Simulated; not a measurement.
# SiH4 (singlet): PBE, revPBE, r2SCAN, PBE0, B3LYP, wB97M-V, B2PLYP over a scan of the distance H1–H2 along a hydrogen transfer, 6-31G, part 2 of 3

Gaussian basis; 6-31G, all electrons in the functionals, frozen cores in the correlation of double hybrids and RPA. Earlier steps stand in the parts before.

## 15. PBE0, 0.792 Å

The input, in.yaml:

```yaml
crystal:
  periodic: [false, false, false]
  atoms:
    - {symbol: H, position_ang: [-2.421360, 0.054876, 0.000000]}
    - {symbol: H, position_ang: [-1.629360, 0.054876, 0.000000]}
    - {symbol: Si, position_ang: [0.094640, 0.054876, 0.000000]}
    - {symbol: H, position_ang: [0.706821, -0.819409, 1.090012]}
    - {symbol: H, position_ang: [0.706820, -0.819409, -1.090012]}
basis:
  gaussian: {orbitals: 6-31G}
magnetization: {spin_polarized: true, initial_magnetization: 0}
hamiltonian: {xc: {name: PBE0}}
output: {orbitals: {seedname: orbitals}}
```

Launch:

```
dft run in.yaml --threads 1 --pin off --events-out ev --progress --plain --max-ram 2393MiB
```

The log of the run (excerpt; [...] marks lines left out):

```text
Functional definition: PBE0
  name "PBE0"
  cite "Adamo & Barone, J. Chem. Phys. 110, 6158 (1999) doi:10.1063/1.478522"
  cite "Perdew, Burke & Ernzerhof, Phys. Rev. Lett. 77, 3865 (1996) doi:10.1103/PhysRevLett.77.3865"
  parent pbe
[...]
268 factors; integrals over basis functions are off by at most 8.5e-4 eV
[...]
mean field -7934.32882024 eV, -291.5812060624 hartree, gradient 4.2e-6 eV, S^2 0.003532; 2 other end points of the search recorded, 0 dependent functions left out
reference -7934.32884047 eV, -291.5812068060 hartree; 9, 9 occupied and 12, 12 virtual orbitals, 268 factors
Total energy: -7934.32884047 eV, -291.5812068060 hartree
```

Wall time 2.2 s (1 thread of Arm Neoverse V1, shared host).

From the report: ⟨S²⟩ of the determinant 0.004 (pure singlet: 0.00).

From 0.745 Å: +4.0 kJ/mol.

## 16. PBE0, 0.840 Å

The input, in.yaml:

```yaml
crystal:
  periodic: [false, false, false]
  atoms:
    - {symbol: H, position_ang: [-2.422866, 0.054876, 0.000000]}
    - {symbol: H, position_ang: [-1.582866, 0.054876, 0.000000]}
    - {symbol: Si, position_ang: [0.093134, 0.054876, 0.000000]}
    - {symbol: H, position_ang: [0.705314, -0.819409, 1.090012]}
    - {symbol: H, position_ang: [0.705314, -0.819409, -1.090012]}
basis:
  gaussian: {orbitals: 6-31G}
magnetization: {spin_polarized: true, initial_magnetization: 0}
hamiltonian: {xc: {name: PBE0}}
output: {forces: true, orbitals: {seedname: orbitals}}
```

Launched as before.

The log of the run (excerpt; [...] marks lines left out):

```text
Functional definition: PBE0
  name "PBE0"
  cite "Adamo & Barone, J. Chem. Phys. 110, 6158 (1999) doi:10.1063/1.478522"
  cite "Perdew, Burke & Ernzerhof, Phys. Rev. Lett. 77, 3865 (1996) doi:10.1103/PhysRevLett.77.3865"
  parent pbe
[...]
268 factors; integrals over basis functions are off by at most 7.8e-4 eV
[...]
Atom 1 at    -1.582866     0.054876     0.000000 Å, force    -2.472918     0.311884     0.000000 eV/Å
Atom 2 at     0.093134     0.054876     0.000000 Å, force     2.393635     1.049010    -0.000000 eV/Å
Atom 3 at     0.705314    -0.819409     1.090012 Å, force    -0.266137    -0.389353     0.448543 eV/Å
Atom 4 at     0.705314    -0.819409    -1.090012 Å, force    -0.266137    -0.389353    -0.448543 eV/Å
Dipole moment:    -0.142757    -0.132953    -0.000000 e Å
```

Run time: 1.5 s. Hardware: 1 thread of Arm Neoverse V1, shared host.

From the report: ⟨S²⟩ of the determinant 0.090 (pure singlet: 0.00).

From 0.745 Å: +13.5 kJ/mol.

## 17. PBE0, 0.887 Å

The input, in.yaml:

```yaml
crystal:
  periodic: [false, false, false]
  atoms:
    - {symbol: H, position_ang: [-2.424341, 0.054876, 0.000000]}
    - {symbol: H, position_ang: [-1.537341, 0.054876, 0.000000]}
    - {symbol: Si, position_ang: [0.091659, 0.054876, 0.000000]}
    - {symbol: H, position_ang: [0.703839, -0.819409, 1.090012]}
    - {symbol: H, position_ang: [0.703839, -0.819409, -1.090012]}
basis:
  gaussian: {orbitals: 6-31G}
magnetization: {spin_polarized: true, initial_magnetization: 0}
hamiltonian: {xc: {name: PBE0}}
output: {orbitals: {seedname: orbitals}}
```

Launched as before.

The log of the run (excerpt; [...] marks lines left out):

```text
Functional definition: PBE0
  name "PBE0"
  cite "Adamo & Barone, J. Chem. Phys. 110, 6158 (1999) doi:10.1063/1.478522"
  cite "Perdew, Burke & Ernzerhof, Phys. Rev. Lett. 77, 3865 (1996) doi:10.1103/PhysRevLett.77.3865"
  parent pbe
[...]
268 factors; integrals over basis functions are off by at most 7.1e-4 eV
[...]
mean field -7934.10023445 eV, -291.5728056899 hartree, gradient 6.6e-6 eV, S^2 0.193383; 3 other end points of the search recorded, 0 dependent functions left out
reference -7934.10025597 eV, -291.5728064808 hartree; 9, 9 occupied and 12, 12 virtual orbitals, 268 factors
Total energy: -7934.10025597 eV, -291.5728064808 hartree
```

It took 1.1 s on 1 thread of Arm Neoverse V1, shared host.

From the report: ⟨S²⟩ of the determinant 0.193 (pure singlet: 0.00).

From 0.745 Å: +26.1 kJ/mol.

## 18. B3LYP, 0.745 Å

The input, in.yaml:

```yaml
crystal:
  periodic: [false, false, false]
  atoms:
    - {symbol: H, position_ang: [-2.419885, 0.054876, 0.000000]}
    - {symbol: H, position_ang: [-1.674885, 0.054876, 0.000000]}
    - {symbol: Si, position_ang: [0.096115, 0.054876, 0.000000]}
    - {symbol: H, position_ang: [0.708296, -0.819409, 1.090012]}
    - {symbol: H, position_ang: [0.708296, -0.819409, -1.090012]}
basis:
  gaussian: {orbitals: 6-31G}
magnetization: {spin_polarized: true, initial_magnetization: 0}
hamiltonian: {xc: {name: B3LYP}}
```

Launched as before.

The log of the run (excerpt; [...] marks lines left out):

```text
Functional definition: B3LYP
  name "B3LYP"
  cite "Stephens, Devlin, Chabalowski & Frisch, J. Phys. Chem. 98, 11623 (1994) doi:10.1021/j100096a001"
  cite "Becke, Phys. Rev. A 38, 3098 (1988) doi:10.1103/PhysRevA.38.3098"
  cite "Lee, Yang & Parr, Phys. Rev. B 37, 785 (1988) doi:10.1103/PhysRevB.37.785"
  cite "Vosko, Wilk & Nusair, Can. J. Phys. 58, 1200 (1980) doi:10.1139/p80-159"
[...]
268 factors; integrals over basis functions are off by at most 9.2e-4 eV
[...]
mean field -7938.78914184 eV, -291.7451198582 hartree, gradient 2.1e-6 eV, S^2 0.000000; 1 other end points of the search recorded, 0 dependent functions left out
reference -7938.78932810 eV, -291.7451267031 hartree; 9, 9 occupied and 12, 12 virtual orbitals, 268 factors
Total energy: -7938.78932810 eV, -291.7451267031 hartree
```

Run time: 0.94 s. Hardware: 1 thread of Arm Neoverse V1, shared host.

From the report: ⟨S²⟩ of the determinant 0.000 (pure singlet: 0.00).

## 19. B3LYP, 0.792 Å

The input, in.yaml:

```yaml
crystal:
  periodic: [false, false, false]
  atoms:
    - {symbol: H, position_ang: [-2.421360, 0.054876, 0.000000]}
    - {symbol: H, position_ang: [-1.629360, 0.054876, 0.000000]}
    - {symbol: Si, position_ang: [0.094640, 0.054876, 0.000000]}
    - {symbol: H, position_ang: [0.706821, -0.819409, 1.090012]}
    - {symbol: H, position_ang: [0.706820, -0.819409, -1.090012]}
basis:
  gaussian: {orbitals: 6-31G}
magnetization: {spin_polarized: true, initial_magnetization: 0}
hamiltonian: {xc: {name: B3LYP}}
```

Launched as before.

The log of the run (excerpt; [...] marks lines left out):

```text
Functional definition: B3LYP
  name "B3LYP"
  cite "Stephens, Devlin, Chabalowski & Frisch, J. Phys. Chem. 98, 11623 (1994) doi:10.1021/j100096a001"
  cite "Becke, Phys. Rev. A 38, 3098 (1988) doi:10.1103/PhysRevA.38.3098"
  cite "Lee, Yang & Parr, Phys. Rev. B 37, 785 (1988) doi:10.1103/PhysRevB.37.785"
  cite "Vosko, Wilk & Nusair, Can. J. Phys. 58, 1200 (1980) doi:10.1139/p80-159"
[...]
268 factors; integrals over basis functions are off by at most 8.5e-4 eV
[...]
mean field -7938.74162631 eV, -291.7433736947 hartree, gradient 6.2e-6 eV, S^2 0.000000; 1 other end points of the search recorded, 0 dependent functions left out
reference -7938.74181478 eV, -291.7433806206 hartree; 9, 9 occupied and 12, 12 virtual orbitals, 268 factors
Total energy: -7938.74181478 eV, -291.7433806206 hartree
```

Wall time 1.1 s (1 thread of Arm Neoverse V1, shared host).

From the report: ⟨S²⟩ of the determinant 0.000 (pure singlet: 0.00).

From 0.745 Å: +4.6 kJ/mol.

## 20. B3LYP, 0.840 Å

The input, in.yaml:

```yaml
crystal:
  periodic: [false, false, false]
  atoms:
    - {symbol: H, position_ang: [-2.422866, 0.054876, 0.000000]}
    - {symbol: H, position_ang: [-1.582866, 0.054876, 0.000000]}
    - {symbol: Si, position_ang: [0.093134, 0.054876, 0.000000]}
    - {symbol: H, position_ang: [0.705314, -0.819409, 1.090012]}
    - {symbol: H, position_ang: [0.705314, -0.819409, -1.090012]}
basis:
  gaussian: {orbitals: 6-31G}
magnetization: {spin_polarized: true, initial_magnetization: 0}
hamiltonian: {xc: {name: B3LYP}}
```

Same command.

The log of the run (excerpt; [...] marks lines left out):

```text
Functional definition: B3LYP
  name "B3LYP"
  cite "Stephens, Devlin, Chabalowski & Frisch, J. Phys. Chem. 98, 11623 (1994) doi:10.1021/j100096a001"
  cite "Becke, Phys. Rev. A 38, 3098 (1988) doi:10.1103/PhysRevA.38.3098"
  cite "Lee, Yang & Parr, Phys. Rev. B 37, 785 (1988) doi:10.1103/PhysRevB.37.785"
  cite "Vosko, Wilk & Nusair, Can. J. Phys. 58, 1200 (1980) doi:10.1139/p80-159"
[...]
268 factors; integrals over basis functions are off by at most 7.8e-4 eV
[...]
mean field -7938.63615018 eV, -291.7394975183 hartree, gradient 5.6e-6 eV, S^2 0.000000; 1 other end points of the search recorded, 0 dependent functions left out
reference -7938.63634078 eV, -291.7395045227 hartree; 9, 9 occupied and 12, 12 virtual orbitals, 268 factors
Total energy: -7938.63634078 eV, -291.7395045227 hartree
```

Wall time 1.1 s (1 thread of Arm Neoverse V1, shared host).

From the report: ⟨S²⟩ of the determinant 0.000 (pure singlet: 0.00).

From 0.745 Å: +14.8 kJ/mol.

## 21. B3LYP, 0.887 Å

The input, in.yaml:

```yaml
crystal:
  periodic: [false, false, false]
  atoms:
    - {symbol: H, position_ang: [-2.424341, 0.054876, 0.000000]}
    - {symbol: H, position_ang: [-1.537341, 0.054876, 0.000000]}
    - {symbol: Si, position_ang: [0.091659, 0.054876, 0.000000]}
    - {symbol: H, position_ang: [0.703839, -0.819409, 1.090012]}
    - {symbol: H, position_ang: [0.703839, -0.819409, -1.090012]}
basis:
  gaussian: {orbitals: 6-31G}
magnetization: {spin_polarized: true, initial_magnetization: 0}
hamiltonian: {xc: {name: B3LYP}}
```

The command is unchanged.

The log of the run (excerpt; [...] marks lines left out):

```text
Functional definition: B3LYP
  name "B3LYP"
  cite "Stephens, Devlin, Chabalowski & Frisch, J. Phys. Chem. 98, 11623 (1994) doi:10.1021/j100096a001"
  cite "Becke, Phys. Rev. A 38, 3098 (1988) doi:10.1103/PhysRevA.38.3098"
  cite "Lee, Yang & Parr, Phys. Rev. B 37, 785 (1988) doi:10.1103/PhysRevB.37.785"
  cite "Vosko, Wilk & Nusair, Can. J. Phys. 58, 1200 (1980) doi:10.1139/p80-159"
[...]
268 factors; integrals over basis functions are off by at most 7.1e-4 eV
[...]
mean field -7938.49194499 eV, -291.7341980754 hartree, gradient 9.7e-6 eV, S^2 0.006133; 3 other end points of the search recorded, 0 dependent functions left out
reference -7938.49213736 eV, -291.7342051446 hartree; 9, 9 occupied and 12, 12 virtual orbitals, 268 factors
Total energy: -7938.49213736 eV, -291.7342051446 hartree
```

Run time: 2.4 s. Hardware: 1 thread of Arm Neoverse V1, shared host.

From the report: ⟨S²⟩ of the determinant 0.006 (pure singlet: 0.00).

From 0.745 Å: +28.7 kJ/mol.

## 22. wB97M-V, 0.745 Å

The input, in.yaml:

```yaml
crystal:
  periodic: [false, false, false]
  atoms:
    - {symbol: H, position_ang: [-2.419885, 0.054876, 0.000000]}
    - {symbol: H, position_ang: [-1.674885, 0.054876, 0.000000]}
    - {symbol: Si, position_ang: [0.096115, 0.054876, 0.000000]}
    - {symbol: H, position_ang: [0.708296, -0.819409, 1.090012]}
    - {symbol: H, position_ang: [0.708296, -0.819409, -1.090012]}
basis:
  gaussian: {orbitals: 6-31G}
magnetization: {spin_polarized: true, initial_magnetization: 0}
hamiltonian: {xc: {name: wB97M-V}}
output: {forces: true, orbitals: {seedname: orbitals}}
```

Same command.

The log of the run (excerpt; [...] marks lines left out):

```text
Functional definition: wB97M-V
  name "wB97M-V"
  cite "Mardirossian & Head-Gordon, J. Chem. Phys. 144, 214110 (2016) doi:10.1063/1.4952647"
  cite "Becke, J. Chem. Phys. 107, 8554 (1997) doi:10.1063/1.475007"
  cite "Vydrov & Van Voorhis, J. Chem. Phys. 133, 244103 (2010) doi:10.1063/1.3521275"
  # Of w^i u^j: cxij and so on, Table III.
[...]
  gx(w, u) = 1 - cx + cx01*u + cx10*w
[...]
Atom 1 at    -1.674885     0.054876     0.000000 Å, force    -0.636753     0.119544     0.000000 eV/Å
Atom 2 at     0.096115     0.054876     0.000000 Å, force     2.314800     1.272754     0.000000 eV/Å
Atom 3 at     0.708296    -0.819409     1.090012 Å, force    -0.288701    -0.445385     0.381425 eV/Å
Atom 4 at     0.708296    -0.819409    -1.090012 Å, force    -0.288701    -0.445385    -0.381425 eV/Å
Dipole moment:    -0.167984    -0.147331    -0.000000 e Å
```

Wall time 4.5 s (1 thread of Arm Neoverse V1, shared host).

From the report: ⟨S²⟩ of the determinant 0.000 (pure singlet: 0.00).

## 23. wB97M-V, 0.792 Å

The input, in.yaml:

```yaml
crystal:
  periodic: [false, false, false]
  atoms:
    - {symbol: H, position_ang: [-2.421360, 0.054876, 0.000000]}
    - {symbol: H, position_ang: [-1.629360, 0.054876, 0.000000]}
    - {symbol: Si, position_ang: [0.094640, 0.054876, 0.000000]}
    - {symbol: H, position_ang: [0.706821, -0.819409, 1.090012]}
    - {symbol: H, position_ang: [0.706820, -0.819409, -1.090012]}
basis:
  gaussian: {orbitals: 6-31G}
magnetization: {spin_polarized: true, initial_magnetization: 0}
hamiltonian: {xc: {name: wB97M-V}}
output: {orbitals: {seedname: orbitals}}
```

The command is unchanged.

The log of the run (excerpt; [...] marks lines left out):

```text
Functional definition: wB97M-V
  name "wB97M-V"
  cite "Mardirossian & Head-Gordon, J. Chem. Phys. 144, 214110 (2016) doi:10.1063/1.4952647"
  cite "Becke, J. Chem. Phys. 107, 8554 (1997) doi:10.1063/1.475007"
  cite "Vydrov & Van Voorhis, J. Chem. Phys. 133, 244103 (2010) doi:10.1063/1.3521275"
  # Of w^i u^j: cxij and so on, Table III.
[...]
  gx(w, u) = 1 - cx + cx01*u + cx10*w
[...]
268 factors; integrals over basis functions are off by at most 8.5e-4 eV
116 factors; integrals over basis functions are off by at most 5.8e-6 eV
[...]
mean field -7936.74396501 eV, -291.6699609959 hartree, gradient 2.5e-5 eV, S^2 0.000000; 1 other end points of the search recorded, 0 dependent functions left out
reference -7936.74399787 eV, -291.6699622035 hartree; 9, 9 occupied and 12, 12 virtual orbitals, 268 factors
Total energy: -7936.74399787 eV, -291.6699622035 hartree
```

Run time: 4.7 s. Hardware: 1 thread of Arm Neoverse V1, shared host.

From the report: ⟨S²⟩ of the determinant 0.000 (pure singlet: 0.00).

From 0.745 Å: +6.3 kJ/mol.

## 24. wB97M-V, 0.840 Å

The input, in.yaml:

```yaml
crystal:
  periodic: [false, false, false]
  atoms:
    - {symbol: H, position_ang: [-2.422866, 0.054876, 0.000000]}
    - {symbol: H, position_ang: [-1.582866, 0.054876, 0.000000]}
    - {symbol: Si, position_ang: [0.093134, 0.054876, 0.000000]}
    - {symbol: H, position_ang: [0.705314, -0.819409, 1.090012]}
    - {symbol: H, position_ang: [0.705314, -0.819409, -1.090012]}
basis:
  gaussian: {orbitals: 6-31G}
magnetization: {spin_polarized: true, initial_magnetization: 0}
hamiltonian: {xc: {name: wB97M-V}}
output: {forces: true, orbitals: {seedname: orbitals}}
```

The command is unchanged.

The log of the run (excerpt; [...] marks lines left out):

```text
Functional definition: wB97M-V
  name "wB97M-V"
  cite "Mardirossian & Head-Gordon, J. Chem. Phys. 144, 214110 (2016) doi:10.1063/1.4952647"
  cite "Becke, J. Chem. Phys. 107, 8554 (1997) doi:10.1063/1.475007"
  cite "Vydrov & Van Voorhis, J. Chem. Phys. 133, 244103 (2010) doi:10.1063/1.3521275"
  # Of w^i u^j: cxij and so on, Table III.
[...]
  gx(w, u) = 1 - cx + cx01*u + cx10*w
[...]
Atom 1 at    -1.582866     0.054876     0.000000 Å, force    -3.136208     0.263251     0.000000 eV/Å
Atom 2 at     0.093134     0.054876     0.000000 Å, force     2.717347     1.110556     0.000000 eV/Å
Atom 3 at     0.705314    -0.819409     1.090012 Å, force    -0.326266    -0.390767     0.373236 eV/Å
Atom 4 at     0.705314    -0.819409    -1.090012 Å, force    -0.326266    -0.390767    -0.373236 eV/Å
Dipole moment:    -0.163188    -0.131433    -0.000000 e Å
```

It took 5.5 s on 1 thread of Arm Neoverse V1, shared host.

From the report: ⟨S²⟩ of the determinant 0.000 (pure singlet: 0.00).

From 0.745 Å: +18.4 kJ/mol.

## 25. wB97M-V, 0.887 Å

The input, in.yaml:

```yaml
crystal:
  periodic: [false, false, false]
  atoms:
    - {symbol: H, position_ang: [-2.424341, 0.054876, 0.000000]}
    - {symbol: H, position_ang: [-1.537341, 0.054876, 0.000000]}
    - {symbol: Si, position_ang: [0.091659, 0.054876, 0.000000]}
    - {symbol: H, position_ang: [0.703839, -0.819409, 1.090012]}
    - {symbol: H, position_ang: [0.703839, -0.819409, -1.090012]}
basis:
  gaussian: {orbitals: 6-31G}
magnetization: {spin_polarized: true, initial_magnetization: 0}
hamiltonian: {xc: {name: wB97M-V}}
output: {orbitals: {seedname: orbitals}}
```

The command is unchanged.

The log of the run (excerpt; [...] marks lines left out):

```text
Functional definition: wB97M-V
  name "wB97M-V"
  cite "Mardirossian & Head-Gordon, J. Chem. Phys. 144, 214110 (2016) doi:10.1063/1.4952647"
  cite "Becke, J. Chem. Phys. 107, 8554 (1997) doi:10.1063/1.475007"
  cite "Vydrov & Van Voorhis, J. Chem. Phys. 133, 244103 (2010) doi:10.1063/1.3521275"
  # Of w^i u^j: cxij and so on, Table III.
[...]
  gx(w, u) = 1 - cx + cx01*u + cx10*w
[...]
268 factors; integrals over basis functions are off by at most 7.1e-4 eV
116 factors; integrals over basis functions are off by at most 6.0e-6 eV
[...]
mean field -7936.45111076 eV, -291.6591988007 hartree, gradient 8.7e-6 eV, S^2 0.000000; 1 other end points of the search recorded, 0 dependent functions left out
reference -7936.45114366 eV, -291.6592000096 hartree; 9, 9 occupied and 12, 12 virtual orbitals, 268 factors
Total energy: -7936.45114366 eV, -291.6592000096 hartree
```

Run time: 5.5 s. Hardware: 1 thread of Arm Neoverse V1, shared host.

From the report: ⟨S²⟩ of the determinant 0.000 (pure singlet: 0.00).

From 0.745 Å: +34.5 kJ/mol.

## 26. B2PLYP, 0.745 Å

The input, in.yaml:

```yaml
crystal:
  periodic: [false, false, false]
  atoms:
    - {symbol: H, position_ang: [-2.419885, 0.054876, 0.000000]}
    - {symbol: H, position_ang: [-1.674885, 0.054876, 0.000000]}
    - {symbol: Si, position_ang: [0.096115, 0.054876, 0.000000]}
    - {symbol: H, position_ang: [0.708296, -0.819409, 1.090012]}
    - {symbol: H, position_ang: [0.708296, -0.819409, -1.090012]}
basis:
  gaussian: {orbitals: 6-31G}
magnetization: {spin_polarized: true, initial_magnetization: 0}
hamiltonian: {xc: {name: B2PLYP}}
correlation: {electrons: outside_noble_gas}
```

Same command.

The log of the run (excerpt; [...] marks lines left out):

```text
Functional definition: B2PLYP
  name "B2PLYP"
  cite "Grimme, J. Chem. Phys. 124, 034108 (2006) doi:10.1063/1.2148954"
  cite "Becke, Phys. Rev. A 38, 3098 (1988) doi:10.1103/PhysRevA.38.3098"
  cite "Lee, Yang & Parr, Phys. Rev. B 37, 785 (1988) doi:10.1103/PhysRevB.37.785"
[...]
268 factors; integrals over basis functions are off by at most 9.2e-4 eV
[...]
mean field -7932.94086704 eV, -291.5301997233 hartree, gradient 1.6e-6 eV, S^2 0.018506; 3 other end points of the search recorded, 0 dependent functions left out
5 core orbitals not correlated: weight in the atoms' cores, before any rotation towards them, 1.000 or more for the frozen orbitals, at most 0.000 for the correlated occupied ones
reference -7932.94098422 eV, -291.5302040297 hartree; 4, 4 occupied and 12, 12 virtual orbitals, 268 factors
second order -2.31149633 eV of doubles, -0.00000000 eV of singles
Total energy: -7933.56508823 eV, -291.5531394289 hartree
```

Run time: 1.7 s. Hardware: 1 thread of Arm Neoverse V1, shared host.

From the report: ⟨S²⟩ of the determinant 0.019 (pure singlet: 0.00).

## 27. B2PLYP, 0.792 Å

The input, in.yaml:

```yaml
crystal:
  periodic: [false, false, false]
  atoms:
    - {symbol: H, position_ang: [-2.421360, 0.054876, 0.000000]}
    - {symbol: H, position_ang: [-1.629360, 0.054876, 0.000000]}
    - {symbol: Si, position_ang: [0.094640, 0.054876, 0.000000]}
    - {symbol: H, position_ang: [0.706821, -0.819409, 1.090012]}
    - {symbol: H, position_ang: [0.706820, -0.819409, -1.090012]}
basis:
  gaussian: {orbitals: 6-31G}
magnetization: {spin_polarized: true, initial_magnetization: 0}
hamiltonian: {xc: {name: B2PLYP}}
correlation: {electrons: outside_noble_gas}
```

The command is unchanged.

The log of the run (excerpt; [...] marks lines left out):

```text
Functional definition: B2PLYP
  name "B2PLYP"
  cite "Grimme, J. Chem. Phys. 124, 034108 (2006) doi:10.1063/1.2148954"
  cite "Becke, Phys. Rev. A 38, 3098 (1988) doi:10.1103/PhysRevA.38.3098"
  cite "Lee, Yang & Parr, Phys. Rev. B 37, 785 (1988) doi:10.1103/PhysRevB.37.785"
[...]
268 factors; integrals over basis functions are off by at most 8.5e-4 eV
[...]
mean field -7932.86561611 eV, -291.5274343027 hartree, gradient 1.2e-6 eV, S^2 0.096072; 4 other end points of the search recorded, 0 dependent functions left out
5 core orbitals not correlated: weight in the atoms' cores, before any rotation towards them, 1.000 or more for the frozen orbitals, at most 0.000 for the correlated occupied ones
reference -7932.86573529 eV, -291.5274386822 hartree; 4, 4 occupied and 12, 12 virtual orbitals, 268 factors
second order -2.30427942 eV of doubles, -0.00000000 eV of singles
Total energy: -7933.48789073 eV, -291.5503024730 hartree
```

It took 1.4 s on 1 thread of Arm Neoverse V1, shared host.

From the report: ⟨S²⟩ of the determinant 0.096 (pure singlet: 0.00).

From 0.745 Å: +7.4 kJ/mol.

(Part 2 of 3 ends here.)
